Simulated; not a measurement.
**PH₄ (doublet): correlated methods under varied settings at distance P1–H2 = 2.864 Å**

Aim: run PH₄ (doublet) at one geometry under a spread of methods and options, and see what each costs and gives.

Program: an electronic-structure code, Gaussian basis. Level of theory: the settings change from run to run. These are calculated values, not measurements.

15 further runs of the same task are left out: 11 that didn't finish, 4 set aside as unsound or not needed.

## (1) The geometry

The geometry derives from a PBE0/def2-TZVP stationary point (not a proven minimum). One bond is set to the value named and the two fragments are kept rigid.

5 atoms, charge 0, spin multiplicity 2.

Atoms are counted from 1 here; the program's logs count them from 0.

Bond lengths: P1–H3 1.410 Å, P1–H4 1.410 Å, P1–H5 1.519 Å. Angles: H3–P1–H4 99.8°, H3–P1–H5 92.8°, H4–P1–H5 92.8°.

## (2) HF/6-31G

Input file in.yaml:

```yaml
crystal:
  periodic: [false, false, false]
  atoms:
    - {symbol: P, position_ang: [0.042671, 0.000000, 0.038612]}
    - {symbol: H, position_ang: [0.261275, 0.000000, -2.817033]}
    - {symbol: H, position_ang: [-0.865586, 1.078238, 0.038612]}
    - {symbol: H, position_ang: [-0.865586, -1.078238, 0.038612]}
    - {symbol: H, position_ang: [0.158621, 0.000000, 1.553280]}
basis:
  gaussian: {orbitals: 6-31G}
magnetization: {spin_polarized: false, initial_magnetization: 1}
hamiltonian: {xc: hf}
accuracy: high
output: {orbitals: {seedname: orbitals}}
```

The run is started by

```console
> dft run in.yaml --threads 1 --pin off --events-out ev --progress --plain --max-ram 2393MiB
```

Output:

```text
Functional definition: HF
  name "HF"
  cite "Fock, Z. Phys. 61, 126 (1930) doi:10.1007/BF01340294"
  parent pbe
  exchange = exact_x
  correlation = 0
465 factors; integrals over basis functions are off by at most 3.6e-9 eV
mean field evaluation 1: about -9329.4934 eV, gradient 9.7e0 eV
mean field evaluation 2: about -9329.4950 eV, gradient 9.7e0 eV
mean field evaluation 4: about -9330.4672 eV, gradient 6.1e-1 eV
mean field evaluation 8: about -9330.4709 eV, gradient 1.4e-3 eV
mean field -9330.47088461 eV, -342.8884805891 hartree, gradient 2.5e-8 eV, S^2 0.750000; 0 other end points of the search recorded, 0 dependent functions left out
reference -9330.47088461 eV, -342.8884805891 hartree; 10, 9 occupied and 11, 12 virtual orbitals, 465 factors
Total energy: -9330.47088461 eV, -342.8884805891 hartree
```

Wall time 0.27 s (1 thread of Intel Xeon Platinum 8259CL at 2.50GHz, shared host).

## (3) NEVPT2(3,2)/6-31G

Edit in.yaml of step 2 so:

```diff
@@ -11,4 +11,2 @@
 magnetization: {spin_polarized: false, initial_magnetization: 1}
-hamiltonian: {xc: hf}
-accuracy: high
-output: {orbitals: {seedname: orbitals}}
+correlation: {method: sc_nevpt2, electrons: outside_noble_gas, active_space: {window: {electrons: 3, orbitals: 2}}}
```

The command is unchanged.

Output:

```text
Functional definition: HF
  name "HF"
  cite "Fock, Z. Phys. 61, 126 (1930) doi:10.1007/BF01340294"
  parent pbe
  exchange = exact_x
  correlation = 0
268 factors; integrals over basis functions are off by at most 2.6e-4 eV
mean field evaluation 1: about -9329.4938 eV, gradient 9.7e0 eV
mean field evaluation 2: about -9329.4949 eV, gradient 9.7e0 eV
mean field evaluation 4: about -9330.4668 eV, gradient 6.1e-1 eV
mean field evaluation 8: about -9330.4707 eV, gradient 1.4e-3 eV
mean field -9330.47073683 eV, -342.8884751584 hartree, gradient 2.2e-6 eV, S^2 0.750000; 0 other end points of the search recorded, 0 dependent functions left out
reference -9330.47073683 eV, -342.8884751584 hartree; 10, 9 occupied and 11, 12 virtual orbitals, 268 factors
state -9330.47073683 eV, -342.8884751584 hartree
state -9330.47073683 eV, -342.8884751584 hartree; corrected -9332.20709609 eV, -342.9522851843 hartree
WARN: 1 active orbitals are nearly empty or full. The corrections depend on them more than the energy does, and are more stable in an active space without them
Total energy: -9332.20709609 eV, -342.9522851843 hartree
```

Run time: 0.3 s. Hardware: 1 thread of Intel Xeon Platinum 8259CL at 2.50GHz, shared host.

From the report: 2 determinants; active occupations 2.00, 1.00. 

## (4) CCSD/cc-pVDZ

Edit in.yaml of step 3 so:

```diff
@@ -9,4 +9,6 @@
 basis:
-  gaussian: {orbitals: 6-31G}
+  gaussian: {orbitals: cc-pVDZ}
 magnetization: {spin_polarized: false, initial_magnetization: 1}
-correlation: {method: sc_nevpt2, electrons: outside_noble_gas, active_space: {window: {electrons: 3, orbitals: 2}}}
+hamiltonian: {xc: {name: PBE}}
+correlation: {method: ccsd, electrons: outside_noble_gas}
+output: {forces: true}
```

Launched as before.

Output, shortened:

```text
Functional definition: PBE
  name "PBE"
  cite "Perdew, Burke & Ernzerhof, Phys. Rev. Lett. 77, 3865 (1996) doi:10.1103/PhysRevLett.77.3865"
  parent pbe
[...]
365 factors; integrals over basis functions are off by at most 1.2e-3 eV
[...]
mean field -9346.10772414 eV, -343.4631238430 hartree, gradient 5.4e-6 eV, S^2 0.750000; 0 other end points of the search recorded, 0 dependent functions left out
5 core orbitals not correlated: weight in the atoms' cores, before any rotation towards them, 1.000 or more for the frozen orbitals, at most 0.000 for the correlated occupied ones
reference -9332.17542225 eV, -342.9511211922 hartree; 5, 4 occupied and 28, 29 virtual orbitals, 365 factors
second order -3.86890527 eV of doubles, -0.18757009 eV of singles
cycle   1  -4.54557872 eV  change   -4.9e-1 eV  update   5.1e-2
[...]
cycle  12  -4.73096490 eV  change    6.4e-7 eV  update   8.8e-7
[...]
Total energy: -9336.90638715 eV, -343.1249809454 hartree
Atom 0 at     0.042671     0.000000     0.038612 Å, force     1.125024    -0.000000     1.712025 eV/Å
Atom 1 at     0.261275     0.000000    -2.817033 Å, force    -0.003914    -0.000000    -0.093236 eV/Å
Atom 2 at    -0.865586     1.078238     0.038612 Å, force    -0.521962     0.084383    -0.049966 eV/Å
Atom 3 at    -0.865586    -1.078238     0.038612 Å, force    -0.521962    -0.084383    -0.049966 eV/Å
Atom 4 at     0.158621     0.000000     1.553280 Å, force    -0.077186     0.000000    -1.518856 eV/Å
Dipole moment:    -0.136370     0.000000     0.078203 e Å
```

Run time: 3 s. Hardware: 1 thread of Intel Xeon Platinum 8259CL at 2.50GHz, shared host.

From the report: correlation -4.7310 eV; T1 0.018; largest double amplitude 0.05. The orbitals are Kohn-Sham ones, so correlation energy and T1 don't compare with those on Hartree-Fock orbitals.

## (5) MP2 on ROHF/6-31G

Edit in.yaml of step 4 so:

```diff
@@ -9,6 +9,6 @@
 basis:
-  gaussian: {orbitals: cc-pVDZ}
+  gaussian: {orbitals: 6-31G}
 magnetization: {spin_polarized: false, initial_magnetization: 1}
-hamiltonian: {xc: {name: PBE}}
-correlation: {method: ccsd, electrons: outside_noble_gas}
+correlation: {method: mp2, electrons: valence}
+accuracy: high
 output: {forces: true}
```

The command is unchanged.

Output, shortened:

```text
Functional definition: HF
  name "HF"
  cite "Fock, Z. Phys. 61, 126 (1930) doi:10.1007/BF01340294"
  parent pbe
[...]
465 factors; integrals over basis functions are off by at most 3.6e-9 eV
[...]
mean field -9330.47088461 eV, -342.8884805891 hartree, gradient 2.5e-8 eV, S^2 0.750000; 0 other end points of the search recorded, 0 dependent functions left out
[...]
5 core orbitals not correlated: weight in the atoms' cores, before any rotation towards them, 1.000 or more for the frozen orbitals, at most 0.000 for the correlated occupied ones
reference -9330.47088461 eV, -342.8884805891 hartree; 5, 4 occupied and 11, 12 virtual orbitals, 465 factors
second order -1.77110566 eV of doubles, -0.00246294 eV of singles
[...]
Total energy: -9332.24445322 eV, -342.9536580333 hartree
Atom 0 at     0.042671     0.000000     0.038612 Å, force     1.197877     0.000000     1.647536 eV/Å
Atom 1 at     0.261275     0.000000    -2.817033 Å, force    -0.003338    -0.000000    -0.155307 eV/Å
Atom 2 at    -0.865586     1.078238     0.038612 Å, force    -0.647799     0.440884    -0.180420 eV/Å
Atom 3 at    -0.865586    -1.078238     0.038612 Å, force    -0.647799    -0.440884    -0.180420 eV/Å
Atom 4 at     0.158621     0.000000     1.553280 Å, force     0.101058    -0.000000    -1.131389 eV/Å
Dipole moment:    -0.242991     0.000000     0.122153 e Å
```

Wall time 0.63 s (1 thread of Intel Xeon Platinum 8259CL at 2.50GHz, shared host).

## (6) CCSD on UHF/cc-pVDZ

Edit in.yaml of step 5 so:

```diff
@@ -9,6 +9,4 @@
 basis:
-  gaussian: {orbitals: 6-31G}
-magnetization: {spin_polarized: false, initial_magnetization: 1}
-correlation: {method: mp2, electrons: valence}
-accuracy: high
-output: {forces: true}
+  gaussian: {orbitals: cc-pVDZ}
+magnetization: {spin_polarized: true, initial_magnetization: 1}
+correlation: {method: ccsd, electrons: valence, diis_vectors: 2}
```

Launched as before.

Output, shortened:

```text
Functional definition: HF
  name "HF"
  cite "Fock, Z. Phys. 61, 126 (1930) doi:10.1007/BF01340294"
  parent pbe
[...]
365 factors; integrals over basis functions are off by at most 1.2e-3 eV
[...]
mean field -9332.50451909 eV, -342.9632152780 hartree, gradient 1.6e-6 eV, S^2 0.751849; 0 other end points of the search recorded, 0 dependent functions left out
5 core orbitals not correlated: weight in the atoms' cores, before any rotation towards them, 1.000 or more for the frozen orbitals, at most 0.000 for the correlated occupied ones
reference -9332.50451909 eV, -342.9632152780 hartree; 5, 4 occupied and 28, 29 virtual orbitals, 365 factors
second order -3.68735146 eV of doubles, -0.00000000 eV of singles
cycle   1  -4.27025444 eV  change   -5.8e-1 eV  update   5.6e-2
[...]
cycle  13  -4.48609099 eV  change    2.5e-6 eV  update   7.9e-6
Total energy: -9336.99061009 eV, -343.1280760812 hartree
```

It took 0.75 s on 1 thread of Intel Xeon Platinum 8259CL at 2.50GHz, shared host.

From the report: ⟨S²⟩ of the determinant 0.752 (pure doublet: 0.75); correlation -4.4861 eV; T1 0.011; largest double amplitude 0.05.

## (7) CASSCF(5,7)/6-31G

Edit in.yaml of step 6 so:

```diff
@@ -9,4 +9,6 @@
 basis:
-  gaussian: {orbitals: cc-pVDZ}
-magnetization: {spin_polarized: true, initial_magnetization: 1}
-correlation: {method: ccsd, electrons: valence, diis_vectors: 2}
+  gaussian: {orbitals: 6-31G}
+magnetization: {spin_polarized: false, initial_magnetization: 1}
+correlation: {active_space: {window: {electrons: 5, orbitals: 7}}}
+scf: {lower_state_search: light}
+output: {forces: true}
```

Launched as before.

Output, shortened:

```text
Functional definition: HF
  name "HF"
  cite "Fock, Z. Phys. 61, 126 (1930) doi:10.1007/BF01340294"
  parent pbe
[...]
268 factors; integrals over basis functions are off by at most 2.6e-4 eV
[...]
mean field -9330.47073683 eV, -342.8884751584 hartree, gradient 2.2e-6 eV, S^2 0.750000; 0 other end points of the search recorded, 0 dependent functions left out
reference -9330.47073683 eV, -342.8884751584 hartree; 10, 9 occupied and 11, 12 virtual orbitals, 268 factors
state -9331.62446915 eV, -342.9308740392 hartree
[...]
WARN: the results are in doubt because the forces break the atoms' symmetry
Total energy: -9331.62446915 eV, -342.9308740392 hartree
Atom 0 at     0.042671     0.000000     0.038612 Å, force     1.145024    -0.428757     1.384869 eV/Å
Atom 1 at     0.261275     0.000000    -2.817033 Å, force    -0.004670    -0.000472    -0.183532 eV/Å
Atom 2 at    -0.865586     1.078238     0.038612 Å, force    -0.774759     0.545889    -0.128601 eV/Å
Atom 3 at    -0.865586    -1.078238     0.038612 Å, force    -0.445371    -0.150633    -0.177574 eV/Å
Atom 4 at     0.158621     0.000000     1.553280 Å, force     0.079776     0.033973    -0.895162 eV/Å
Dipole moment:    -0.241510     0.003767     0.120124 e Å
In doubt: the forces break the atoms' symmetry
```

It took 5.5 s on 1 thread of Intel Xeon Platinum 8259CL at 2.50GHz, shared host.

From the report: 735 determinants; active occupations 1.97, 1.96, 1.00, 0.03, 0.02, 0.00, 0.00. The program marks this result as in doubt; its last lines say why.

## (8) All runs side by side

Where basis and cores are those of an earlier FCI/6-31G run (-9332.8757 eV), and the state is the same kind, the miss against it is given. † marks a result that the program doubts.

```tsv
level	correlated	functions	energy (eV)	from FCI (meV)	time
HF/6-31G		21	-9330.4709	2404.8	0.27 s
NEVPT2(3,2)/6-31G †	outside noble gas	21	-9332.2071	668.6	0.3 s
CCSD/cc-pVDZ (on PBE orbitals)	outside noble gas	38	-9336.9064		3 s
MP2 on ROHF/6-31G	valence	21	-9332.2445	631.2	0.63 s
CCSD on UHF/cc-pVDZ	valence	38	-9336.9906		0.75 s
CASSCF(5,7)/6-31G †		21	-9331.6245	1251.2	5.5 s
```

## (9) What came out

| quantity | value |
| --- | --- |
| runs | 6 |
| quickest | HF/6-31G, 0.27 s |
| slowest | CASSCF(5,7)/6-31G †, 5.5 s |

In words: Total energies in different bases, with other cores or another treatment of relativity can't be set against each other. CASSCF(5,7)/6-31G † took 20 times as long as HF/6-31G; the jobs differ in more than the method. Hartree-Fock, CASSCF and CASCI lack dynamic correlation by design.
